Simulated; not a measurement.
# SiCF (doublet): one geometry, many settings

What do other methods and options give for SiCF (doublet) at this geometry, and how long do they take?

Computed with an electronic-structure code, Gaussian basis. Level: the settings change from run to run.

30 further runs of the same task are left out: 6 for a known fault of the program, 9 that didn't finish, 15 set aside as unsound or not needed.

## 1. The geometry

The geometry is a PBE0/def2-TZVP stationary point (not a proven minimum) of the parent state, kept for this charge and spin.

3 atoms, charge 0, spin multiplicity 2.

Atoms are counted from 1 here; the program's logs count them from 0.

Bond lengths: F1–C2 1.299 Å, C2–Si3 1.895 Å. Angles: F1–C2–Si3 122.9°.

## 2. NEVPT2(1,8)/cc-pVDZ

Contents of in.yaml:

```yaml
crystal:
  periodic: [false, false, false]
  atoms:
    - {symbol: F, position_ang: [0.000000, -0.229980, 1.548266]}
    - {symbol: C, position_ang: [0.000000, 0.558036, 0.515839]}
    - {symbol: Si, position_ang: [0.000000, -0.083073, -1.267920]}
basis:
  gaussian: {orbitals: cc-pVDZ}
magnetization: {spin_polarized: false, initial_magnetization: 1}
correlation: {method: sc_nevpt2, electrons: valence, active_space: {window: {electrons: 1, orbitals: 8}}}
scf: {lower_state_search: full}
```

Command:

```bash
dft run in.yaml --threads 1 --pin off --events-out ev --progress --plain --max-ram 2393MiB
```

Standard output:

```text
Functional definition: HF
  name "HF"
  cite "Fock, Z. Phys. 61, 126 (1930) doi:10.1007/BF01340294"
  parent pbe
  exchange = exact_x
  correlation = 0
446 factors; integrals over basis functions are off by at most 1.0e-3 eV
mean field evaluation 1: about -11592.2688 eV, gradient 1.6e1 eV
mean field evaluation 2: about -11592.2729 eV, gradient 1.6e1 eV
mean field evaluation 4: about -11593.3150 eV, gradient 3.8e0 eV
mean field evaluation 8: about -11593.6335 eV, gradient 2.3e-1 eV
mean field evaluation 16: about -11590.3375 eV, gradient 1.4e1 eV
mean field evaluation 32: about -11593.5644 eV, gradient 5.3e-4 eV
mean field evaluation 64: about -11583.9360 eV, gradient 1.3e1 eV
mean field evaluation 96: about -11532.3530 eV, gradient 7.4e1 eV
mean field evaluation 128: about -11592.9903 eV, gradient 1.7e0 eV
mean field evaluation 160: about -11593.5637 eV, gradient 1.4e-1 eV
mean field evaluation 192: about -11593.5575 eV, gradient 3.2e-1 eV
mean field -11593.63381492 eV, -426.0581842509 hartree, gradient 1.9e-6 eV, S^2 0.750000; 13 other end points of the search recorded, 0 dependent functions left out
reference -11593.63381492 eV, -426.0581842509 hartree; 15, 14 occupied and 31, 32 virtual orbitals, 446 factors
state -11593.63381492 eV, -426.0581842509 hartree
state -11593.63381492 eV, -426.0581842509 hartree; corrected -11603.56378745 eV, -426.4231040109 hartree
state -11593.56440821 eV, -426.0556336015 hartree
state -11593.56440821 eV, -426.0556336015 hartree; corrected -11603.41124916 eV, -426.4174983320 hartree
state -11593.63381492 eV, -426.0581842509 hartree; corrected -11603.56378745 eV, -426.4231040109 hartree
WARN: 7 active orbitals are nearly empty or full. The corrections depend on them more than the energy does, and are more stable in an active space without them
Total energy: -11603.56378745 eV, -426.4231040109 hartree
```

Run time: 4.9 s. Hardware: 1 thread of Arm Neoverse V1, shared host.

From the report: 6 determinants; active occupations 1.00, 0.00, 0.00, 0.00, 0.00, 0.00, 0.00, 0.00. The report marks this result as in doubt.

## 3. CISD/cc-pVDZ

in.yaml, as its differences from that of step 2:

```diff
@@ -9,3 +9,3 @@
 magnetization: {spin_polarized: false, initial_magnetization: 1}
-correlation: {method: sc_nevpt2, electrons: valence, active_space: {window: {electrons: 1, orbitals: 8}}}
-scf: {lower_state_search: full}
+hamiltonian: {pseudopotentials: {relativity: scalar}}
+correlation: {active_space: {ras: {orbitals: [7, 1, 31], electrons: 15, max_holes: 2, max_particles: 2}, fixed_orbitals: true}}
```

The command is unchanged.

Standard output:

```text
Functional definition: HF
  name "HF"
  cite "Fock, Z. Phys. 61, 126 (1930) doi:10.1007/BF01340294"
  parent pbe
  exchange = exact_x
  correlation = 0
446 factors; integrals over basis functions are off by at most 1.0e-3 eV
mean field evaluation 1: about -11609.6267 eV, gradient 1.6e1 eV
mean field evaluation 2: about -11609.6309 eV, gradient 1.6e1 eV
mean field evaluation 4: about -11610.6740 eV, gradient 3.8e0 eV
mean field evaluation 8: about -11610.9917 eV, gradient 2.4e-1 eV
mean field evaluation 16: about -11607.7191 eV, gradient 1.3e1 eV
mean field evaluation 32: about -11610.9257 eV, gradient 6.9e-4 eV
mean field evaluation 64: about -11601.2639 eV, gradient 1.3e1 eV
mean field -11610.99201817 eV, -426.6960864548 hartree, gradient 1.9e-6 eV, S^2 0.750000; 7 other end points of the search recorded, 0 dependent functions left out
reference -11610.99201817 eV, -426.6960864548 hartree; 15, 14 occupied and 31, 32 virtual orbitals, 446 factors
state -11620.74763388 eV, -427.0545987196 hartree
Total energy: -11620.74763388 eV, -427.0545987196 hartree
Relativity: scalar
```

It took 6 s on 1 thread of Arm Neoverse V1, shared host.

From the report: 62,427 determinants.

## 4. BCCD(T) on ROHF/cc-pVDZ

Contents of in.yaml:

```yaml
crystal:
  periodic: [false, false, false]
  atoms:
    - {symbol: F, position_ang: [0.000000, -0.229980, 1.548266]}
    - {symbol: C, position_ang: [0.000000, 0.558036, 0.515839]}
    - {symbol: Si, position_ang: [0.000000, -0.083073, -1.267920]}
basis:
  gaussian: {orbitals: cc-pVDZ, fitting: {mean_field: def2-universal-jkfit}}
magnetization: {spin_polarized: false, initial_magnetization: 1}
correlation: {method: bccd_t, electrons: outside_noble_gas, diis_vectors: 4}
```

Same command.

Standard output, cut to the lines that bear on the results:

```text
Functional definition: HF
  name "HF"
  cite "Fock, Z. Phys. 61, 126 (1930) doi:10.1007/BF01340294"
  parent pbe
[...]
280 factors; integrals over basis functions are off by at most 1.8e-1 eV
[...]
mean field -11593.63220283 eV, -426.0581250077 hartree, gradient 1.7e-6 eV, S^2 0.750000; 10 other end points of the search recorded, 0 dependent functions left out
[...]
determinant -11593.63220283 eV, -426.0581250077 hartree, with singles and doubles -11604.70570123 eV, -426.4650685682 hartree
determinant -11593.56273441 eV, -426.0555720907 hartree, with singles and doubles -11604.48699186 eV, -426.4570311472 hartree
determinant -11592.32300803 eV, -426.0100129862 hartree, with singles and doubles -11602.80457422 eV, -426.3952034394 hartree
determinant -11591.07295578 eV, -425.9640744135 hartree, with singles and doubles -11602.78933978 eV, -426.3946435840 hartree
determinant -11590.34983797 eV, -425.9375003241 hartree, with singles and doubles -11601.22609303 eV, -426.3371953254 hartree
determinant -11593.63220283 eV, -426.0581250077 hartree, with singles and doubles -11604.72825383 eV, -426.4658973611 hartree
determinant -11593.56273441 eV, -426.0555720907 hartree, with singles and doubles -11604.51321922 eV, -426.4579949847 hartree
unrestricted determinant -11594.53089847 eV, -426.0911514636 hartree, S^2 1.5902
7 core orbitals not correlated: weight in the atoms' cores, before any rotation towards them, 1.000 or more for the frozen orbitals, at most 0.000 for the correlated occupied ones
reference -11593.63220283 eV, -426.0581250077 hartree; 8, 7 occupied and 31, 32 virtual orbitals, 280 factors
second order -10.15063313 eV of doubles, -0.07775014 eV of singles
cycle   1  -11.03391240 eV  change    6.2e-2 eV  update   2.6e-2
[...]
cycle  20  -11.04276536 eV  change   -8.9e-6 eV  update   1.6e-5
perturbative correction -0.49842081 eV, -0.0183166268 hartree
Total energy: -11605.17338900 eV, -426.4822557767 hartree
```

Wall time 10 s (1 thread of Arm Neoverse V1, shared host).

From the report: correlation -11.5412 eV; largest double amplitude 0.18.

## 5. BCCD(T) on ROHF/def2-SVP

Contents of in.yaml:

```yaml
crystal:
  periodic: [false, false, false]
  atoms:
    - {symbol: F, position_ang: [0.000000, -0.229980, 1.548266]}
    - {symbol: C, position_ang: [0.000000, 0.558036, 0.515839]}
    - {symbol: Si, position_ang: [0.000000, -0.083073, -1.267920]}
basis:
  gaussian: {orbitals: def2-SVP}
magnetization: {spin_polarized: false, initial_magnetization: 1}
correlation: {method: bccd_t, electrons: outside_noble_gas, diis_vectors: 12}
output: {forces: true}
```

Launched as before.

Standard output, cut to the lines that bear on the results:

```text
Functional definition: HF
  name "HF"
  cite "Fock, Z. Phys. 61, 126 (1930) doi:10.1007/BF01340294"
  parent pbe
[...]
441 factors; integrals over basis functions are off by at most 1.4e-3 eV
[...]
mean field -11587.80688808 eV, -425.8440486393 hartree, gradient 5.7e-6 eV, S^2 0.750000; 11 other end points of the search recorded, 0 dependent functions left out
[...]
determinant -11587.80688808 eV, -425.8440486393 hartree, with singles and doubles -11598.74272874 eV, -426.2459333712 hartree
determinant -11587.73233121 eV, -425.8413087247 hartree, with singles and doubles -11598.50505193 eV, -426.2371989094 hartree
determinant -11586.49298737 eV, -425.7957636787 hartree, with singles and doubles -11596.80396962 eV, -426.1746852876 hartree
determinant -11585.17776112 eV, -425.7474300058 hartree, with singles and doubles -11596.73712265 eV, -426.1722287066 hartree
[...]
unrestricted determinant -11588.74236017 eV, -425.8784266046 hartree, S^2 1.5944
7 core orbitals not correlated: weight in the atoms' cores, before any rotation towards them, 1.000 or more for the frozen orbitals, at most 0.000 for the correlated occupied ones
reference -11587.80688808 eV, -425.8440486393 hartree; 8, 7 occupied and 31, 32 virtual orbitals, 441 factors
second order -10.02628657 eV of doubles, -0.07417895 eV of singles
cycle   1  -10.89544888 eV  change    6.0e-2 eV  update   2.5e-2
[...]
cycle  23  -10.90282522 eV  change   -8.4e-8 eV  update   1.1e-7
perturbative correction -0.48299777 eV, -0.0177498407 hartree
[...]
Total energy: -11599.19271107 eV, -426.2624699166 hartree
Atom 0 at     0.000000    -0.229980     1.548266 Å, force    -0.000000     0.097365     1.232255 eV/Å
Atom 1 at     0.000000     0.558036     0.515839 Å, force    -0.000000    -1.413917    -3.223885 eV/Å
Atom 2 at     0.000000    -0.083073    -1.267920 Å, force     0.000000     1.316552     1.991630 eV/Å
Dipole moment:    -0.000000    -0.086899    -0.191464 e Å
```

Run time: 19 s. Hardware: 1 thread of Arm Neoverse V1, shared host.

From the report: correlation -11.3858 eV; largest double amplitude 0.18.

## 6. NEVPT4(SD)(3,3)/6-31G

Contents of in.yaml:

```yaml
crystal:
  periodic: [false, false, false]
  atoms:
    - {symbol: F, position_ang: [0.000000, -0.229980, 1.548266]}
    - {symbol: C, position_ang: [0.000000, 0.558036, 0.515839]}
    - {symbol: Si, position_ang: [0.000000, -0.083073, -1.267920]}
basis:
  gaussian: {orbitals: 6-31G}
magnetization: {spin_polarized: false, initial_magnetization: 1}
hamiltonian: {pseudopotentials: {relativity: scalar}}
correlation: {method: fic_nevpt4_sd, electrons: valence, active_space: {window: {electrons: 3, orbitals: 3}, states: [{multiplicity: 2, weights: [1, 0.5, 1]}]}}
scf: {lower_state_search: full}
```

Same command.

Standard output, cut to the lines that bear on the results:

```text
Functional definition: HF
  name "HF"
  cite "Fock, Z. Phys. 61, 126 (1930) doi:10.1007/BF01340294"
  parent pbe
[...]
630 factors; integrals over basis functions are off by at most 7.9e-8 eV
[...]
mean field -11608.68696332 eV, -426.6113772513 hartree, gradient 2.4e-6 eV, S^2 0.750000; 14 other end points of the search recorded, 0 dependent functions left out
reference -11608.68696332 eV, -426.6113772513 hartree; 15, 14 occupied and 16, 17 virtual orbitals, 630 factors
state -11609.25630643 eV, -426.6323002247 hartree
state -11608.28708825 eV, -426.5966821134 hartree
state -11607.73463300 eV, -426.5763797576 hartree
state -11609.25630643 eV, -426.6323002247 hartree; corrected -11615.95293580 eV, -426.8783968150 hartree
state -11608.28708825 eV, -426.5966821134 hartree; corrected -11616.21775609 eV, -426.8881287813 hartree
state -11607.73463300 eV, -426.5763797576 hartree; corrected -11614.34361710 eV, -426.8192554434 hartree
Total energy: -11615.36217238 eV, -426.8566866596 hartree
Relativity: scalar
```

Wall time 2.1 s (1 thread of Arm Neoverse V1, shared host).

From the report: 5 determinants; active occupations (of the averaged states) 1.26, 1.20, 0.55.

## 7. MRCISD+Q(relaxed)(7,5)/STO-3G

Contents of in.yaml:

```yaml
crystal:
  periodic: [false, false, false]
  atoms:
    - {symbol: F, position_ang: [0.000000, -0.229980, 1.548266]}
    - {symbol: C, position_ang: [0.000000, 0.558036, 0.515839]}
    - {symbol: Si, position_ang: [0.000000, -0.083073, -1.267920]}
basis:
  gaussian: {orbitals: STO-3G, fitting: {mean_field: def2-universal-jkfit}}
magnetization: {spin_polarized: false, initial_magnetization: 1}
correlation: {method: fic_mrcisd_q_relaxed, electrons: outside_noble_gas, active_space: {window: {electrons: 7, orbitals: 5}}}
```

Launched as before.

Standard output, cut to the lines that bear on the results:

```text
Functional definition: HF
  name "HF"
  cite "Fock, Z. Phys. 61, 126 (1930) doi:10.1007/BF01340294"
  parent pbe
[...]
280 factors; integrals over basis functions are off by at most 7.5e-3 eV
[...]
mean field -11451.35532478 eV, -420.8295461784 hartree, gradient 5.6e-7 eV, S^2 0.750000; 9 other end points of the search recorded, 0 dependent functions left out
reference -11451.35532478 eV, -420.8295461784 hartree; 15, 14 occupied and 4, 5 virtual orbitals, 280 factors
state -11453.03380391 eV, -420.8912291484 hartree
contracted CI cycle   1: correlation -0.00000000 eV, -0.0000000000 hartree, residual 1.01e1 eV
contracted CI cycle   2: correlation -2.13083903 eV, -0.0783068902 hartree, residual 2.80e0 eV
contracted CI cycle   3: correlation -2.36680217 eV, -0.0869783753 hartree, residual 1.25e0 eV
contracted CI cycle   4: correlation -2.41376837 eV, -0.0887043514 hartree, residual 6.46e-1 eV
contracted CI cycle   5: correlation -2.42836604 eV, -0.0892408061 hartree, residual 3.75e-1 eV
contracted CI cycle   6: correlation -2.43306936 eV, -0.0894136498 hartree, residual 2.38e-1 eV
contracted CI cycle   7: correlation -2.43501510 eV, -0.0894851546 hartree, residual 1.37e-1 eV
contracted CI cycle   8: correlation -2.43563573 eV, -0.0895079622 hartree, residual 6.64e-2 eV
contracted CI cycle   9: correlation -2.43577744 eV, -0.0895131699 hartree, residual 3.44e-2 eV
contracted CI cycle  10: correlation -2.43581186 eV, -0.0895144347 hartree, residual 1.64e-2 eV
contracted CI cycle  11: correlation -2.43581961 eV, -0.0895147196 hartree, residual 6.80e-3 eV
contracted CI cycle  12: correlation -2.43582091 eV, -0.0895147675 hartree, residual 2.67e-3 eV
contracted CI cycle  13: correlation -2.43582110 eV, -0.0895147745 hartree, residual 1.15e-3 eV
state -11453.03380391 eV, -420.8912291484 hartree; corrected -11455.70875587 eV, -420.9895318198 hartree
Total energy: -11455.70875587 eV, -420.9895318198 hartree
```

Wall time 1.7 s (1 thread of Arm Neoverse V1, shared host).

From the report: 50 determinants; active occupations 2.00, 1.99, 1.70, 1.01, 0.30.

## 8. MP2 on ROHF/cc-pVDZ

Contents of in.yaml:

```yaml
crystal:
  periodic: [false, false, false]
  atoms:
    - {symbol: F, position_ang: [0.000000, -0.229980, 1.548266]}
    - {symbol: C, position_ang: [0.000000, 0.558036, 0.515839]}
    - {symbol: Si, position_ang: [0.000000, -0.083073, -1.267920]}
basis:
  gaussian: {orbitals: cc-pVDZ}
magnetization: {spin_polarized: false, initial_magnetization: 1}
hamiltonian: {pseudopotentials: {relativity: scalar}}
correlation: {method: mp2, electrons: valence}
```

The command is unchanged.

Standard output, cut to the lines that bear on the results:

```text
Functional definition: HF
  name "HF"
  cite "Fock, Z. Phys. 61, 126 (1930) doi:10.1007/BF01340294"
  parent pbe
[...]
446 factors; integrals over basis functions are off by at most 1.0e-3 eV
[...]
mean field -11610.99201817 eV, -426.6960864548 hartree, gradient 1.9e-6 eV, S^2 0.750000; 7 other end points of the search recorded, 0 dependent functions left out
[...]
unrestricted determinant -11611.89062882 eV, -426.7291097871 hartree, S^2 1.5876
7 core orbitals not correlated: weight in the atoms' cores, before any rotation towards them, 1.000 or more for the frozen orbitals, at most 0.000 for the correlated occupied ones
reference -11610.99201817 eV, -426.6960864548 hartree; 8, 7 occupied and 31, 32 virtual orbitals, 446 factors
second order -10.15443573 eV of doubles, -0.07787237 eV of singles
Total energy: -11621.22432627 eV, -427.0721168418 hartree
Relativity: scalar
```

Run time: 1.4 s. Hardware: 1 thread of Arm Neoverse V1, shared host.

## 9. BCCD/cc-pVDZ

Contents of in.yaml:

```yaml
crystal:
  periodic: [false, false, false]
  atoms:
    - {symbol: F, position_ang: [0.000000, -0.229980, 1.548266]}
    - {symbol: C, position_ang: [0.000000, 0.558036, 0.515839]}
    - {symbol: Si, position_ang: [0.000000, -0.083073, -1.267920]}
basis:
  gaussian: {orbitals: cc-pVDZ}
magnetization: {spin_polarized: true, initial_magnetization: 1}
hamiltonian: {xc: {name: PBE0}, pseudopotentials: {relativity: scalar}}
correlation: {method: bccd, electrons: outside_noble_gas}
accuracy: high
scf: {lower_state_search: off}
```

Launched as before.

Standard output, cut to the lines that bear on the results:

```text
Functional definition: PBE0
  name "PBE0"
  cite "Adamo & Barone, J. Chem. Phys. 110, 6158 (1999) doi:10.1063/1.478522"
  cite "Perdew, Burke & Ernzerhof, Phys. Rev. Lett. 77, 3865 (1996) doi:10.1103/PhysRevLett.77.3865"
  parent pbe
[...]
930 factors; integrals over basis functions are off by at most 3.1e-9 eV
[...]
mean field -11636.57609589 eV, -427.6362839695 hartree, gradient 3.9e-8 eV, S^2 0.896181; 0 other end points of the search recorded, 0 dependent functions left out
7 core orbitals not correlated: weight in the atoms' cores, before any rotation towards them, 1.000 or more for the frozen orbitals, at most 0.000 for the correlated occupied ones
reference -11610.83159505 eV, -426.6901910136 hartree; 8, 7 occupied and 31, 32 virtual orbitals, 930 factors
second order -10.67047491 eV of doubles, -0.38467086 eV of singles
cycle   1  -10.55945445 eV  change    4.9e-1 eV  update   1.3e-1
[...]
cycle  41  -11.15501792 eV  change  -2.8e-10 eV  update   1.8e-9
Total energy: -11621.98661297 eV, -427.1001303612 hartree
Relativity: scalar
Checks for a lower state left out: stability, starts, cluster_reference, orbital_swaps, neighbouring_geometries, increment
```

Wall time 8.5 s (1 thread of Arm Neoverse V1, shared host).

From the report: ⟨S²⟩ of the determinant 0.896 (pure doublet: 0.75); correlation -11.1550 eV; largest double amplitude 0.18.

## 10. MP2 on UHF/cc-pVDZ

in.yaml, as its differences from that of step 9:

```diff
@@ -9,5 +9,2 @@
 magnetization: {spin_polarized: true, initial_magnetization: 1}
-hamiltonian: {xc: {name: PBE0}, pseudopotentials: {relativity: scalar}}
-correlation: {method: bccd, electrons: outside_noble_gas}
-accuracy: high
-scf: {lower_state_search: off}
+correlation: {method: mp2, electrons: outside_noble_gas}
```

Launched as before.

Standard output, cut to the lines that bear on the results:

```text
Functional definition: HF
  name "HF"
  cite "Fock, Z. Phys. 61, 126 (1930) doi:10.1007/BF01340294"
  parent pbe
[...]
446 factors; integrals over basis functions are off by at most 1.0e-3 eV
[...]
mean field -11594.53261869 eV, -426.0912146803 hartree, gradient 3.1e-6 eV, S^2 1.590221; 17 other end points of the search recorded, 0 dependent functions left out
7 core orbitals not correlated: weight in the atoms' cores, before any rotation towards them, 1.000 or more for the frozen orbitals, at most 0.000 for the correlated occupied ones
reference -11594.53261869 eV, -426.0912146803 hartree; 8, 7 occupied and 31, 32 virtual orbitals, 446 factors
second order -8.92239906 eV of doubles, -0.00000000 eV of singles
Total energy: -11603.45501774 eV, -426.4191067978 hartree
```

Run time: 2.6 s. Hardware: 1 thread of Arm Neoverse V1, shared host.

From the report: ⟨S²⟩ of the determinant 1.590 (pure doublet: 0.75). The determinant is far from a pure spin state, so its energy mixes those of several spin states (harmless only where they are near-degenerate, as at dissociation).

## 11. The runs in one table

Where basis and cores are those of an earlier RCCSDT(Q)/cc-pVDZ run (-11605.2813 eV), and the state is the same kind, the miss against it is given. † marks a result that the program doubts.

```csv
level,correlated,functions,energy (eV),from RCCSDT(Q) (meV),time
"NEVPT2(1,8)/cc-pVDZ †",valence,46,-11603.5638,,4.9 s
CISD/cc-pVDZ (relativity set),valence,46,-11620.7476,,6 s
BCCD(T) on ROHF/cc-pVDZ,outside noble gas,46,-11605.1734,107.9,10 s
BCCD(T) on ROHF/def2-SVP,outside noble gas,46,-11599.1927,,19 s
"NEVPT4(SD)(3,3)/6-31G (mean of several states, relativity set)",valence,31,-11615.3622,,2.1 s
"MRCISD+Q(relaxed)(7,5)/STO-3G",outside noble gas,19,-11455.7088,,1.7 s
MP2 on ROHF/cc-pVDZ (relativity set),valence,46,-11621.2243,,1.4 s
"BCCD/cc-pVDZ (on PBE0 orbitals, relativity set)",outside noble gas,46,-11621.9866,,8.5 s
MP2 on UHF/cc-pVDZ,outside noble gas,46,-11603.4550,1826.2,2.6 s
```

## 12. Summary of results

```
quantity                                        value
    runs                                            9
quickest  MP2 on ROHF/cc-pVDZ (relativity set), 1.4 s
 slowest               BCCD(T) on ROHF/def2-SVP, 19 s
```

Total energies in different bases, with other cores or another treatment of relativity can't be set against each other. BCCD(T) on ROHF/def2-SVP took 13 times as long as MP2 on ROHF/cc-pVDZ (relativity set); the jobs differ in more than the method. Among the correlated runs with a miss given, it spans +108 to +1826 meV.
